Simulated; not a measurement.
# CH₃AlO: single points with varied inputs, part 2 of 2

Gaussian basis; the settings change from run to run. Earlier steps stand in the parts before.

### 6 RPBE/6-31G*

This run has atoms shaken by 0.08 Å.

in.yaml reads:

```yaml
crystal:
  periodic: [false, false, false]
  atoms:
    - {symbol: C, position_ang: [-0.431299, 0.418856, -0.237279]}
    - {symbol: Al, position_ang: [0.724495, -0.857227, 0.541329]}
    - {symbol: O, position_ang: [1.545708, -2.019039, 1.195376]}
    - {symbol: H, position_ang: [0.114892, 1.456123, -0.252803]}
    - {symbol: H, position_ang: [-1.331592, 0.513153, 0.129785]}
    - {symbol: H, position_ang: [-0.735126, 0.135163, -1.310511]}
basis:
  gaussian: {orbitals: "6-31G*"}
hamiltonian: {xc: {name: RPBE}}
output: {forces: true}
```

On the command line:

```console
$ dft run in.yaml --threads 2 --pin off --events-out ev --progress --plain --max-ram 32768MiB --backend cpu
```

The program printed:

```text
Functional definition: RPBE
  name "RPBE"
  cite "Hammer, Hansen & Nørskov, Phys. Rev. B 59, 7413 (1999) doi:10.1103/PhysRevB.59.7413"
  cite "Perdew, Burke & Ernzerhof, Phys. Rev. Lett. 77, 3865 (1996) doi:10.1103/PhysRevLett.77.3865"
  parameter kappa = 0.804
  parameter beta = 0.06672455060314922
  exchange = rpbe_x(kappa = kappa, mu = beta*pi^2/3)
  correlation = pbe_c(beta = beta)
638 factors; their error is unknown
mean field evaluation 1: about -9710.5589 eV, gradient 9.0e1 eV
mean field evaluation 2: about -9532.5377 eV, gradient 1.8e2 eV
mean field evaluation 4: about -9723.1716 eV, gradient 4.2e1 eV
mean field evaluation 8: about -9727.9616 eV, gradient 1.9e0 eV
mean field evaluation 16: about -9727.9364 eV, gradient 1.4e-3 eV
mean field -9727.93639131 eV, -357.4950685485 hartree, gradient 3.7e-5 eV, S^2 0.000000; 0 other end points of the search recorded, 0 dependent functions left out
the calculation of the forces begins
reference -9727.93643048 eV, -357.4950699879 hartree; 15, 15 occupied and 40, 40 virtual orbitals, 638 factors
Total energy: -9727.93643048 eV, -357.4950699879 hartree
Atom 0 at    -0.431299     0.418856    -0.237279 Å, force     4.601809     1.429155    -4.276830 eV/Å
Atom 1 at     0.724495    -0.857227     0.541329 Å, force    -1.239125     1.349351    -0.806099 eV/Å
Atom 2 at     1.545708    -2.019039     1.195376 Å, force     1.804134    -2.335872     1.341351 eV/Å
Atom 3 at     0.114892     1.456123    -0.252803 Å, force    -1.010000    -1.502277    -0.146522 eV/Å
Atom 4 at    -1.331592     0.513153     0.129785 Å, force    -5.188990     0.747545     3.077628 eV/Å
Atom 5 at    -0.735126     0.135163    -1.310511 Å, force     1.032172     0.312099     0.810472 eV/Å
Dipole moment:    -0.531424     0.756633    -0.436233 e Å
```

It took 1.2 s on 2 threads of AMD EPYC 7R13, shared host.

Largest force 6.443 eV/Å, dipole 4.91 D.

### 7 BLYP/def2-TZVP

This run has density fitting with def2-universal-jkfit, D4 dispersion, the search for lower states set to light.

in.yaml reads:

```yaml
crystal:
  periodic: [false, false, false]
  atoms:
    - {symbol: C, position_ang: [-0.412544, 0.498190, -0.315372]}
    - {symbol: Al, position_ang: [0.696663, -0.841355, 0.532489]}
    - {symbol: O, position_ang: [1.611684, -1.946263, 1.232051]}
    - {symbol: H, position_ang: [0.065186, 1.479067, -0.263906]}
    - {symbol: H, position_ang: [-1.383563, 0.560921, 0.180794]}
    - {symbol: H, position_ang: [-0.577417, 0.249449, -1.366054]}
basis:
  gaussian: {orbitals: def2-TZVP, fitting: {mean_field: def2-universal-jkfit}}
hamiltonian: {xc: {name: BLYP}, dispersion: d4}
scf: {lower_state_search: light}
```

Launched as before.

The program printed:

```text
Functional definition: BLYP
  name "BLYP"
  cite "Becke, Phys. Rev. A 38, 3098 (1988) doi:10.1103/PhysRevA.38.3098"
  cite "Lee, Yang & Parr, Phys. Rev. B 37, 785 (1988) doi:10.1103/PhysRevB.37.785"
  parameter beta = 0.0042
  parameter a = 0.04918
  parameter b = 0.132
  parameter c = 0.2533
  parameter d = 0.349
  exchange = b88_x(beta = beta)
  correlation = lyp_c(a = a, b = b, c = c, d = d)
334 factors; integrals over basis functions are off by at most 8.8e-1 eV
mean field evaluation 1: about -9707.4522 eV, gradient 1.1e2 eV
mean field evaluation 2: about -9515.6194 eV, gradient 2.0e2 eV
mean field evaluation 4: about -9722.1666 eV, gradient 6.1e1 eV
mean field evaluation 8: about -9730.7951 eV, gradient 4.2e0 eV
mean field evaluation 16: about -9730.8258 eV, gradient 1.1e-4 eV
mean field -9730.82575693 eV, -357.6012507765 hartree, gradient 4.9e-5 eV, S^2 0.000000; 0 other end points of the search recorded, 0 dependent functions left out
reference -9730.82605977 eV, -357.6012619058 hartree; 15, 15 occupied and 102, 102 virtual orbitals, 334 factors
Total energy: -9731.01036474 eV, -357.6080349883 hartree
```

It took 1.2 s on 2 threads of AMD EPYC 7R13, shared host.

### 8 BLYP/def2-TZVPP

This run has multiplicity 3, atoms shaken by 0.03 Å, density fitting with def2-universal-jkfit.

in.yaml reads:

```yaml
crystal:
  periodic: [false, false, false]
  atoms:
    - {symbol: C, position_ang: [-0.381331, 0.475740, -0.344838]}
    - {symbol: Al, position_ang: [0.690520, -0.829027, 0.514240]}
    - {symbol: O, position_ang: [1.602063, -1.928404, 1.280402]}
    - {symbol: H, position_ang: [0.062645, 1.468009, -0.268249]}
    - {symbol: H, position_ang: [-1.382447, 0.614603, 0.127948]}
    - {symbol: H, position_ang: [-0.532747, 0.294401, -1.395773]}
basis:
  gaussian: {orbitals: def2-TZVPP, fitting: {mean_field: def2-universal-jkfit}}
magnetization: {spin_polarized: true, initial_magnetization: 2}
hamiltonian: {xc: {name: BLYP}}
```

The command is unchanged.

The program printed:

```text
Functional definition: BLYP
  name "BLYP"
  cite "Becke, Phys. Rev. A 38, 3098 (1988) doi:10.1103/PhysRevA.38.3098"
  cite "Lee, Yang & Parr, Phys. Rev. B 37, 785 (1988) doi:10.1103/PhysRevB.37.785"
  parameter beta = 0.0042
  parameter a = 0.04918
  parameter b = 0.132
  parameter c = 0.2533
  parameter d = 0.349
  exchange = b88_x(beta = beta)
  correlation = lyp_c(a = a, b = b, c = c, d = d)
334 factors; integrals over basis functions are off by at most 9.6e-1 eV
mean field evaluation 1: about -9712.6877 eV, gradient 5.8e1 eV
mean field evaluation 2: about -9671.4197 eV, gradient 9.4e1 eV
mean field evaluation 4: about -9726.6502 eV, gradient 1.0e1 eV
mean field evaluation 8: about -9727.0618 eV, gradient 1.7e-1 eV
mean field evaluation 16: about -9727.0620 eV, gradient 4.4e-3 eV
mean field evaluation 32: about -9727.0621 eV, gradient 5.3e-4 eV
mean field evaluation 64: about -9727.0621 eV, gradient 3.7e-3 eV
mean field evaluation 96: about -9726.9695 eV, gradient 5.3e0 eV
mean field -9727.06213989 eV, -357.4629404016 hartree, gradient 5.5e-6 eV, S^2 2.002353; 10 other end points of the search recorded, 0 dependent functions left out
reference -9727.06244991 eV, -357.4629517943 hartree; 16, 14 occupied and 130, 132 virtual orbitals, 334 factors
Total energy: -9727.06244991 eV, -357.4629517943 hartree
```

It took 22 s on 2 threads of AMD EPYC 7R13, shared host.

⟨S²⟩ 2.002.

### 9 PBE-QIDH/def2-TZVPP

This run has charge +1, multiplicity 2, a point charge of 2.00 e beside it.

in.yaml reads:

```yaml
crystal:
  periodic: [false, false, false]
  atoms:
    - {symbol: C, position_ang: [-0.412544, 0.498190, -0.315372]}
    - {symbol: Al, position_ang: [0.696663, -0.841355, 0.532489]}
    - {symbol: O, position_ang: [1.611684, -1.946263, 1.232051]}
    - {symbol: H, position_ang: [0.065186, 1.479067, -0.263906]}
    - {symbol: H, position_ang: [-1.383563, 0.560921, 0.180794]}
    - {symbol: H, position_ang: [-0.577417, 0.249449, -1.366054]}
basis:
  gaussian: {orbitals: def2-TZVPP, point_charges: [{charge: 2.00, position_ang: [6.497, -0.076, -0.386]}]}
total_charge: 1
magnetization: {spin_polarized: true, initial_magnetization: 1}
hamiltonian: {xc: {name: PBE-QIDH}}
output: {forces: true}
```

Same command.

The program printed:

```text
Functional definition: PBE-QIDH
  name "PBE-QIDH"
  cite "Brémond, Sancho-García, Pérez-Jiménez & Adamo, J. Chem. Phys. 141, 031101 (2014) doi:10.1063/1.4890314"
  cite "Perdew, Burke & Ernzerhof, Phys. Rev. Lett. 77, 3865 (1996) doi:10.1103/PhysRevLett.77.3865"
  parameter a = 3^(-1/3)
  parameter c = 1/3
  exchange = (1 - a)*pbe_x + a*exact_x
  correlation = (1 - c)*pbe_c + c*(mp2_os + mp2_ss)
869 factors; integrals over basis functions are off by at most 1.1e-3 eV
mean field evaluation 1: about -9685.0702 eV, gradient 6.4e1 eV
mean field evaluation 2: about -9685.1504 eV, gradient 6.3e1 eV
mean field evaluation 4: about -9697.6137 eV, gradient 2.3e1 eV
mean field evaluation 8: about -9701.4518 eV, gradient 7.3e0 eV
mean field evaluation 16: about -9703.4304 eV, gradient 1.1e-1 eV
mean field evaluation 32: about -9703.5150 eV, gradient 2.0e-6 eV
mean field evaluation 64: about -9632.2672 eV, gradient 6.1e1 eV
mean field -9703.51502538 eV, -356.5975999041 hartree, gradient 2.0e-6 eV, S^2 0.754431; 4 other end points of the search recorded, 0 dependent functions left out
7 core orbitals not correlated: weight in the atoms' cores, before any rotation towards them, 1.000 or more for the frozen orbitals, at most 0.000 for the correlated occupied ones
reference -9703.51503695 eV, -356.5976003291 hartree; 8, 7 occupied and 131, 132 virtual orbitals, 869 factors
second order -12.48002726 eV of doubles, -0.00000000 eV of singles
the calculation of the forces begins
Total energy: -9707.67504603 eV, -356.7504778432 hartree
Atom 0 at    -0.412544     0.498190    -0.315372 Å, force     0.273801     0.089866    -0.092185 eV/Å
Atom 1 at     0.696663    -0.841355     0.532489 Å, force    -3.892230     3.053582    -1.840208 eV/Å
Atom 2 at     1.611684    -1.946263     1.232051 Å, force     2.722335    -2.733129     1.698158 eV/Å
Atom 3 at     0.065186     1.479067    -0.263906 Å, force    -0.011754    -0.126013     0.056376 eV/Å
Atom 4 at    -1.383563     0.560921     0.180794 Å, force     0.130817    -0.184003     0.135615 eV/Å
Atom 5 at    -0.577417     0.249449    -1.366054 Å, force     0.077953    -0.120869     0.104300 eV/Å
Dipole moment:    -0.468716     0.314856    -0.187046 e Å
```

Run time: 25 s. Hardware: 2 threads of AMD EPYC 7R13, shared host; peak memory 0.81 GiB.

Largest force 5.278 eV/Å, ⟨S²⟩ 0.754.

### 10 SPW92/def2-mTZVP

This run has unrestricted orbitals, atoms shaken by 0.15 Å, a point charge of 0.50 e beside it.

in.yaml reads:

```yaml
crystal:
  periodic: [false, false, false]
  atoms:
    - {symbol: C, position_ang: [-0.325881, 0.262983, -0.267092]}
    - {symbol: Al, position_ang: [0.528881, -0.756844, 0.743706]}
    - {symbol: O, position_ang: [1.729663, -1.994657, 0.917123]}
    - {symbol: H, position_ang: [0.086425, 1.434643, -0.284904]}
    - {symbol: H, position_ang: [-1.549795, 0.419501, 0.325379]}
    - {symbol: H, position_ang: [-0.833042, -0.004882, -1.070800]}
basis:
  gaussian: {orbitals: def2-mTZVP, point_charges: [{charge: 0.50, position_ang: [4.585, 0.552, -0.183]}]}
magnetization: {spin_polarized: true, initial_magnetization: 0}
hamiltonian: {xc: {name: SPW92}}
output: {forces: true}
```

The command is unchanged.

The program printed:

```text
Functional definition: SPW92
  name "SPW92"
  cite "Dirac, Proc. Camb. Phil. Soc. 26, 376 (1930) doi:10.1017/S0305004100016108"
  cite "Slater, Phys. Rev. 81, 385 (1951) doi:10.1103/PhysRev.81.385"
  cite "Perdew & Wang, Phys. Rev. B 45, 13244 (1992) doi:10.1103/PhysRevB.45.13244"
  exchange = slater_x
  correlation = pw_c
699 factors; their error is unknown
mean field evaluation 1: about -9651.2181 eV, gradient 7.5e1 eV
mean field evaluation 2: about -9443.5218 eV, gradient 1.4e2 eV
mean field evaluation 4: about -9665.8706 eV, gradient 4.2e1 eV
mean field evaluation 8: about -9674.9520 eV, gradient 1.9e-1 eV
mean field evaluation 16: about -9674.9240 eV, gradient 2.8e-3 eV
mean field -9674.92395321 eV, -355.5468973815 hartree, gradient 6.6e-5 eV, S^2 0.000000; 0 other end points of the search recorded, 0 dependent functions left out
the calculation of the forces begins
reference -9674.92398951 eV, -355.5468987154 hartree; 15, 15 occupied and 59, 59 virtual orbitals, 699 factors
Total energy: -9674.92398951 eV, -355.5468987154 hartree
Atom 0 at    -0.325881     0.262983    -0.267092 Å, force    -4.349736     8.662058     2.478578 eV/Å
Atom 1 at     0.528881    -0.756844     0.743706 Å, force     5.995336    -6.991074     3.326650 eV/Å
Atom 2 at     1.729663    -1.994657     0.917123 Å, force    -2.297447     2.773773     0.051592 eV/Å
Atom 3 at     0.086425     1.434643    -0.284904 Å, force    -1.171398    -2.832901    -0.258742 eV/Å
Atom 4 at    -1.549795     0.419501     0.325379 Å, force     3.299616    -0.051853    -0.825231 eV/Å
Atom 5 at    -0.833042    -0.004882    -1.070800 Å, force    -1.450573    -1.409607    -4.810754 eV/Å
Dipole moment:    -1.095111     0.903287    -0.096686 e Å
```

Run time: 0.91 s. Hardware: 2 threads of AMD EPYC 7R13, shared host.

Largest force 10.005 eV/Å, dipole 6.83 D, ⟨S²⟩ 0.000.

### 11 The runs in one table

```tsv
level	charge	multiplicity	geometry	functions	energy (eV)	time
r2SCANh/def2-TZVPP	1	2	shaken	146	-9716.258	54 s
wPBEh/def2-SVP	1	2	relaxed, point charge	61	-9712.154	9.5 s
HF/cc-pVTZ-DK	0	3	shaken	136	-9710.339	22 s
PBE0-DH/def2-TZVPP	0	3	relaxed	146	-9720.302	96 s
RPBE/6-31G*	0	1	shaken	55	-9727.936	1.2 s
BLYP/def2-TZVP	0	1	relaxed	117	-9731.010	1.2 s
BLYP/def2-TZVPP	0	3	shaken	146	-9727.062	22 s
PBE-QIDH/def2-TZVPP	1	2	relaxed, point charge	146	-9707.675	25 s
SPW92/def2-mTZVP	0	1	shaken, point charge	74	-9674.924	0.91 s
```

### 12 What came out

What follows sums up all 2 parts.

| quantity | value |
| --- | --- |
| runs | 9 |
| quickest | SPW92/def2-mTZVP, 0.91 s |
| slowest | PBE0-DH/def2-TZVPP, 96 s |

In words: The runs differ in state or geometry as well as level, so their energies can't be set against each other. Run time spans a factor of 106, from SPW92/def2-mTZVP to PBE0-DH/def2-TZVPP. The jobs differ in tasks and options as well as level.
